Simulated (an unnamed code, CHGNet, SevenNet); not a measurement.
**Zinc-blende ZnTe: properties by level of theory**

Reference values: lattice constant a 6.104 Å (measured, room temperature, not corrected to a static lattice, our sources range from 6.089 to 6.104; as tabulated in Albrecht et al. (1997), arXiv:cond-mat/9706128); elastic constant C11 71.1 GPa (measured, temperature not stated, not corrected to a static lattice; as tabulated in Oses et al. (2018), arXiv:1811.08464); elastic constant C44 31.3 GPa (measured, temperature not stated, not corrected to a static lattice; as tabulated in Oses et al. (2018), arXiv:1811.08464); formation enthalpy -0.61 eV/atom (measured, 298 K, not corrected to a static lattice; as tabulated in Zhang et al. (2018), doi:10.1038/s41524-018-0065-z).

```csv
level (code),equilibrium lattice constant a (Å),elastic constant C11 (GPa),elastic constant C44 (GPa),Voigt–Reuss–Hill shear modulus (GPa),formation enthalpy (eV/atom)
CHGNet-r²SCAN,6.128,51.6,?,5.28,-0.588
SevenNet-0,6.184,?,21.4,15.7,?
LDA (unnamed code),?,78.1,?,?,?
PBE0 (unnamed code),6.139,?,32.4,24.5,-0.627
```

Q: Some entries are withheld; supply them.

A: 
- CHGNet-r²SCAN, elastic constant C44 (GPa): 7.06
- SevenNet-0, elastic constant C11 (GPa): 55.9
- SevenNet-0, formation enthalpy (eV/atom): -0.491
- LDA (unnamed code), equilibrium lattice constant a (Å): 5.995
- LDA (unnamed code), elastic constant C44 (GPa): 35.2
- LDA (unnamed code), Voigt–Reuss–Hill shear modulus (GPa): 26.2
- LDA (unnamed code), formation enthalpy (eV/atom): -0.395
- PBE0 (unnamed code), elastic constant C11 (GPa): 70.0

Differences from the reference values (errors of the level alone only where the reference is corrected to a static lattice):

| level | lattice constant a (%) | elastic constant C11 (%) | elastic constant C44 (%) | formation enthalpy (eV/atom) |
|---|---|---|---|---|
| CHGNet-r²SCAN | +0.39 | -27 | -77 | +0.022 |
| SevenNet-0 | +1.31 | -21 | -32 | +0.119 |
| LDA | -1.79 | +9.8 | +12.5 | +0.215 |
| PBE0 | +0.57 | -1.5 | +3.5 | -0.017 |

Nearest: lattice constant a, not ranked (reference at room or unstated temperature); elastic constant C11, not ranked (reference at room or unstated temperature); elastic constant C44, not ranked (reference at room or unstated temperature); formation enthalpy, PBE0 or CHGNet-r²SCAN.

Machine-learned potentials (CHGNet-r²SCAN, SevenNet-0) are trained on DFT data: a solid inside that data is no test of them.

The unnamed code's density-functional and Hartree–Fock values are scalar-relativistic unless marked +SOC, with PAW data made under PBE.

Differences are worked out from the printed values.

Computed values are for the static lattice.
